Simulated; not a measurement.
# AsH3: one molecule under many settings, part 2 of 2

Gaussian basis; the settings change from run to run.

**8. wB97X-V/6-31G***

This run has charge +1, multiplicity 2.

File in.yaml:

```yaml
crystal:
  periodic: [false, false, false]
  atoms:
    - {symbol: As, position_ang: [-0.005381, 0.005339, 0.651963]}
    - {symbol: H, position_ang: [1.267301, -0.030291, -0.206682]}
    - {symbol: H, position_ang: [-0.606184, 1.108496, -0.231422]}
    - {symbol: H, position_ang: [-0.655736, -1.083554, -0.213859]}
basis:
  gaussian: {orbitals: "6-31G*"}
total_charge: 1
magnetization: {spin_polarized: true, initial_magnetization: 1}
hamiltonian: {xc: {name: wB97X-V}}
output: {forces: true}
```

Command:

```console
$ dft run in.yaml --threads 2 --pin off --events-out ev --progress --plain --max-ram 4352MiB
```

The program printed, shortened:

```text
Functional definition: wB97X-V
  name "wB97X-V"
  cite "Mardirossian & Head-Gordon, Phys. Chem. Chem. Phys. 16, 9904 (2014) doi:10.1039/C3CP54374A"
  cite "Becke, J. Chem. Phys. 107, 8554 (1997) doi:10.1063/1.475007"
  cite "Vydrov & Van Voorhis, J. Chem. Phys. 133, 244103 (2010) doi:10.1063/1.3521275"
[...]
      + integral(e_c_pw_opposite_spin*poly(b97_u_opposite, cos0, cos1)) + vv10(b, c)
427 factors; integrals over basis functions are off by at most 5.2e-4 eV
111 factors; integrals over basis functions are off by at most 7.3e-6 eV
[...]
mean field -60865.85234723 eV, -2236.7788174042 hartree, gradient 8.1e-5 eV, S^2 0.751241; 0 other end points of the search recorded, 0 dependent functions left out
[...]
reference -60865.85234652 eV, -2236.7788173779 hartree; 18, 17 occupied and 23, 24 virtual orbitals, 427 factors
Total energy: -60865.85234652 eV, -2236.7788173779 hartree
Atom 0 at    -0.005381     0.005339     0.651963 Å, force     0.030953    -0.030784    -3.755754 eV/Å
Atom 1 at     1.267301    -0.030291    -0.206682 Å, force     0.426119     0.000392     1.255564 eV/Å
Atom 2 at    -0.606184     1.108496    -0.231422 Å, force    -0.220031     0.392845     1.247064 eV/Å
Atom 3 at    -0.655736    -1.083554    -0.213859 Å, force    -0.237041    -0.362454     1.253127 eV/Å
Dipole moment:     0.000870    -0.000873    -0.106359 e Å
```

Wall time 1.4 s (2 threads of Intel Xeon 6975P-C, shared host).

Largest force 3.756 eV/Å, ⟨S²⟩ 0.751.

**9. wB97X/6-31G**

Set apart from the defaults: the search for lower states set to full.

Edit in.yaml of step 8 so:

```diff
@@ -8,6 +8,4 @@
 basis:
-  gaussian: {orbitals: "6-31G*"}
-total_charge: 1
-magnetization: {spin_polarized: true, initial_magnetization: 1}
-hamiltonian: {xc: {name: wB97X-V}}
-output: {forces: true}
+  gaussian: {orbitals: 6-31G}
+hamiltonian: {xc: {name: wB97X}}
+scf: {lower_state_search: full}
```

Same command.

The program printed, shortened:

```text
Functional definition: wB97X
  name "wB97X"
  cite "Chai & Head-Gordon, J. Chem. Phys. 128, 084106 (2008) doi:10.1063/1.2834918"
  cite "Becke, J. Chem. Phys. 107, 8554 (1997) doi:10.1063/1.475007"
[...]
  # The coefficients of nought are those of the uniform gas.
[...]
      + exact_x_lr(omega)
[...]
      + integral(e_c_pw_opposite_spin*poly(b97_u_opposite, 1, cos1, cos2, cos3, cos4))
349 factors; integrals over basis functions are off by at most 3.1e-4 eV
97 factors; integrals over basis functions are off by at most 1.3e-5 eV
[...]
mean field -60880.58384938 eV, -2237.3201901230 hartree, gradient 8.1e-5 eV, S^2 0.000000; 0 other end points of the search recorded, 0 dependent functions left out
reference -60880.58382881 eV, -2237.3201893668 hartree; 18, 18 occupied and 17, 17 virtual orbitals, 349 factors
Total energy: -60880.58382881 eV, -2237.3201893668 hartree
```

Run time: 0.5 s. Hardware: 2 threads of Intel Xeon 6975P-C, shared host.

**10. B97M-V/6-31G***

Set apart from the defaults: density fitting with def2-universal-jkfit, a grid of angular degree 23.

Edit in.yaml of step 9 so:

```diff
@@ -8,4 +8,5 @@
 basis:
-  gaussian: {orbitals: 6-31G}
-hamiltonian: {xc: {name: wB97X}}
-scf: {lower_state_search: full}
+  gaussian: {orbitals: "6-31G*", fitting: {mean_field: def2-universal-jkfit}, final_grid: {core_spheres: 8, valence_spheres: 7, degree: 23}}
+hamiltonian: {xc: {name: B97M-V}}
+scf: {omitted_lower_state_checks: [starts]}
+output: {forces: true}
```

The command is unchanged.

The program printed, shortened:

```text
Functional definition: B97M-V
  name "B97M-V"
  cite "Mardirossian & Head-Gordon, J. Chem. Phys. 142, 074111 (2015) doi:10.1063/1.4907719"
  cite "Becke, J. Chem. Phys. 107, 8554 (1997) doi:10.1063/1.475007"
  cite "Vydrov & Van Voorhis, J. Chem. Phys. 133, 244103 (2010) doi:10.1063/1.3521275"
  # Of w^i u^j: cxij and so on, Table III.
[...]
  gx(w, u) = cx00 + cx01*u + cx02*u^2 + (cx10 + cx11*u)*w
  gss(w, u) = css00 + css02*u^2 + css10*w + (css32*w^3 + css42*w^4)*u^2
  gos(w, u) = cos00 + cos01*u + cos03*u^3 + cos10*w + cos32*w^3*u^2
[...]
      + integral(e_c_pw_mod_opposite_spin*gos(b97_w_opposite, b97_u_opposite)) + vv10(b, c)
[...]
320 factors; integrals over basis functions are off by at most 8.3e-2 eV
[...]
mean field -60870.53403128 eV, -2236.9508661195 hartree, gradient 4.0e-5 eV, S^2 0.000000; 0 other end points of the search recorded, 0 dependent functions left out
[...]
reference -60870.53407155 eV, -2236.9508675996 hartree; 18, 18 occupied and 23, 23 virtual orbitals, 320 factors
Total energy: -60870.53407155 eV, -2236.9508675996 hartree
Atom 0 at    -0.005381     0.005339     0.651963 Å, force     0.002676    -0.001742    -0.210414 eV/Å
Atom 1 at     1.267301    -0.030291    -0.206682 Å, force    -0.048128     0.001610     0.070171 eV/Å
Atom 2 at    -0.606184     1.108496    -0.231422 Å, force     0.021745    -0.041899     0.070458 eV/Å
Atom 3 at    -0.655736    -1.083554    -0.213859 Å, force     0.023708     0.042031     0.069784 eV/Å
Dipole moment:     0.000721    -0.000743    -0.090709 e Å
Checks for a lower state left out: starts
```

Wall time 0.3 s (2 threads of Intel Xeon 6975P-C, shared host).

Largest force 0.210 eV/Å, dipole 0.44 D.

**11. B97/def2-TZVP**

This run has density fitting with cc-pVTZ-jkfit.

Edit in.yaml of step 10 so:

```diff
@@ -8,4 +8,4 @@
 basis:
-  gaussian: {orbitals: "6-31G*", fitting: {mean_field: def2-universal-jkfit}, final_grid: {core_spheres: 8, valence_spheres: 7, degree: 23}}
-hamiltonian: {xc: {name: B97M-V}}
+  gaussian: {orbitals: def2-TZVP, fitting: {mean_field: cc-pVTZ-jkfit}}
+hamiltonian: {xc: {name: B97}}
 scf: {omitted_lower_state_checks: [starts]}
```

Same command.

The program printed, shortened:

```text
Functional definition: B97
  name "B97"
  cite "Becke, J. Chem. Phys. 107, 8554 (1997) doi:10.1063/1.475007"
[...]
      + integral(e_c_pw_opposite_spin*poly(b97_u_opposite, cos0, cos1, cos2))
[...]
297 factors; integrals over basis functions are off by at most 1.9e-1 eV
[...]
mean field -60887.00063721 eV, -2237.5560027263 hartree, gradient 2.6e-5 eV, S^2 0.000000; 0 other end points of the search recorded, 0 dependent functions left out
[...]
reference -60887.00065423 eV, -2237.5560033517 hartree; 18, 18 occupied and 48, 48 virtual orbitals, 297 factors
Total energy: -60887.00065423 eV, -2237.5560033517 hartree
Atom 0 at    -0.005381     0.005339     0.651963 Å, force     0.003219    -0.003174    -0.387312 eV/Å
Atom 1 at     1.267301    -0.030291    -0.206682 Å, force    -0.112860     0.003540     0.128174 eV/Å
Atom 2 at    -0.606184     1.108496    -0.231422 Å, force     0.052594    -0.097307     0.130346 eV/Å
Atom 3 at    -0.655736    -1.083554    -0.213859 Å, force     0.057048     0.096941     0.128791 eV/Å
Dipole moment:     0.000380    -0.000382    -0.046558 e Å
Checks for a lower state left out: starts
```

Wall time 0.6 s (2 threads of Intel Xeon 6975P-C, shared host).

Largest force 0.387 eV/Å, dipole 0.22 D.

**12. PBE0/def2-SVPD**

This run has density fitting with def2-universal-jkfit, D4 dispersion.

Edit in.yaml of step 11 so:

```diff
@@ -8,4 +8,4 @@
 basis:
-  gaussian: {orbitals: def2-TZVP, fitting: {mean_field: cc-pVTZ-jkfit}}
-hamiltonian: {xc: {name: B97}}
+  gaussian: {orbitals: def2-SVPD, fitting: {mean_field: def2-universal-jkfit}}
+hamiltonian: {xc: {name: PBE0}, dispersion: d4}
 scf: {omitted_lower_state_checks: [starts]}
```

The command is unchanged.

The program printed, shortened:

```text
Functional definition: PBE0
  name "PBE0"
  cite "Adamo & Barone, J. Chem. Phys. 110, 6158 (1999) doi:10.1063/1.478522"
  cite "Perdew, Burke & Ernzerhof, Phys. Rev. Lett. 77, 3865 (1996) doi:10.1103/PhysRevLett.77.3865"
  parent pbe
[...]
320 factors; integrals over basis functions are off by at most 3.9e-1 eV
[...]
mean field -60874.83755784 eV, -2237.1090178037 hartree, gradient 1.9e-5 eV, S^2 0.000000; 0 other end points of the search recorded, 0 dependent functions left out
[...]
reference -60874.83757984 eV, -2237.1090186124 hartree; 18, 18 occupied and 44, 44 virtual orbitals, 320 factors
Total energy: -60874.86467305 eV, -2237.1100142693 hartree
Atom 0 at    -0.005381     0.005339     0.651963 Å, force     0.003530    -0.003501    -0.427114 eV/Å
Atom 1 at     1.267301    -0.030291    -0.206682 Å, force    -0.127229     0.003969     0.141314 eV/Å
Atom 2 at    -0.606184     1.108496    -0.231422 Å, force     0.059342    -0.109736     0.143776 eV/Å
Atom 3 at    -0.655736    -1.083554    -0.213859 Å, force     0.064357     0.109268     0.142023 eV/Å
Dipole moment:     0.000496    -0.000498    -0.060632 e Å
Checks for a lower state left out: starts
```

Run time: 0.25 s. Hardware: 2 threads of Intel Xeon 6975P-C, shared host.

Largest force 0.427 eV/Å, dipole 0.29 D.

**13. BHLYP/def2-mTZVPP**

Set apart from the defaults: charge -1, multiplicity 2, density fitting with def2-universal-jkfit, a grid of angular degree 11, a point charge of -1.00 e beside it, D3(BJ) dispersion.

File in.yaml:

```yaml
crystal:
  periodic: [false, false, false]
  atoms:
    - {symbol: As, position_ang: [-0.005381, 0.005339, 0.651963]}
    - {symbol: H, position_ang: [1.267301, -0.030291, -0.206682]}
    - {symbol: H, position_ang: [-0.606184, 1.108496, -0.231422]}
    - {symbol: H, position_ang: [-0.655736, -1.083554, -0.213859]}
basis:
  gaussian: {orbitals: def2-mTZVPP, fitting: {mean_field: def2-universal-jkfit}, final_grid: {core_spheres: 5, valence_spheres: 4, degree: 11}, point_charges: [{charge: -1.00, position_ang: [4.435, 0.518, 0.779]}]}
total_charge: -1
magnetization: {spin_polarized: true, initial_magnetization: 1}
hamiltonian: {xc: {name: BHLYP}, dispersion: d3bj}
scf: {omitted_lower_state_checks: [starts]}
```

Same command.

The program printed:

```text
Functional definition: BHLYP
  name "BHLYP"
  cite "Becke, J. Chem. Phys. 98, 1372 (1993) doi:10.1063/1.464304"
  cite "Becke, Phys. Rev. A 38, 3098 (1988) doi:10.1103/PhysRevA.38.3098"
  cite "Lee, Yang & Parr, Phys. Rev. B 37, 785 (1988) doi:10.1103/PhysRevB.37.785"
  parameter a = 0.5
  exchange = (1 - a)*b88_x + a*exact_x
  correlation = lyp_c
these checks for a lower state are left out or cut short: starts
320 factors; integrals over basis functions are off by at most 3.4e-1 eV
mean field evaluation 1: about -60882.4866 eV, gradient 1.3e1 eV
mean field evaluation 2: about -60882.7638 eV, gradient 1.1e1 eV
mean field evaluation 4: about -60882.9628 eV, gradient 2.3e-1 eV
mean field evaluation 8: about -60882.9625 eV, gradient 1.3e-2 eV
mean field evaluation 16: about -60882.9626 eV, gradient 6.8e-4 eV
mean field -60882.96259832 eV, -2237.4076075341 hartree, gradient 9.9e-6 eV, S^2 0.755045; 0 other end points of the search recorded, 0 dependent functions left out
reference -60882.96272473 eV, -2237.4076121796 hartree; 19, 18 occupied and 32, 33 virtual orbitals, 320 factors
Total energy: -60883.01885123 eV, -2237.4096747904 hartree
Checks for a lower state left out: starts
```

It took 0.35 s on 2 threads of Intel Xeon 6975P-C, shared host.

⟨S²⟩ 0.755.

**14. All runs side by side**

| level | charge | multiplicity | geometry | functions | energy (eV) | time |
| --- | --- | --- | --- | --- | --- | --- |
| wB97/def2-SVP | 0 | 1 | shaken | 47 | -60885.886 | 0.55 s |
| B2PLYP/def2-SVP | 1 | 2 | shaken | 47 | -60857.786 | 0.45 s |
| B97/def2-SVP | 0 | 1 | relaxed | 47 | -60879.415 | 1 s |
| r2SCAN0/aug-cc-pVDZ | 0 | 1 | scaled | 63 | -60887.975 | 0.6 s |
| PBE-QIDH/6-31G | 0 | 1 | relaxed | 35 | -60862.587 | 1.1 s |
| rPW86-PBE/def2-mTZVPP | 1 | 2 | shaken | 51 | -60901.993 | 0.85 s |
| wB97X-V/6-31G* | 1 | 2 | relaxed | 41 | -60865.852 | 1.4 s |
| wB97X/6-31G | 0 | 1 | relaxed | 35 | -60880.584 | 0.5 s |
| B97M-V/6-31G* | 0 | 1 | relaxed | 41 | -60870.534 | 0.3 s |
| B97/def2-TZVP | 0 | 1 | relaxed | 66 | -60887.001 | 0.6 s |
| PBE0/def2-SVPD | 0 | 1 | relaxed | 62 | -60874.865 | 0.25 s |
| BHLYP/def2-mTZVPP | -1 | 2 | relaxed, point charge | 51 | -60883.019 | 0.35 s |

**15. Results**

The summary covers parts 1 to 2.

```
                                         quantity                   value
                                             runs                      12
                                         quickest  PBE0/def2-SVPD, 0.25 s
                                          slowest   wB97X-V/6-31G*, 1.4 s
spread of total energies, same state and geometry                 24.4 eV
                  dipole, same state and geometry          0.22 to 0.79 D
```

What this shows: Run time spans a factor of 5, from PBE0/def2-SVPD to wB97X-V/6-31G*. The jobs differ in tasks and options as well as level. Total energies at one charge and spin differ by 24 eV between levels, so only differences within one level mean anything. At the PBE-D4/def2-TZVP geometry and in the same state, runs without warnings or point charges leave forces up to 0.67 eV/Å (PBE-QIDH/6-31G).
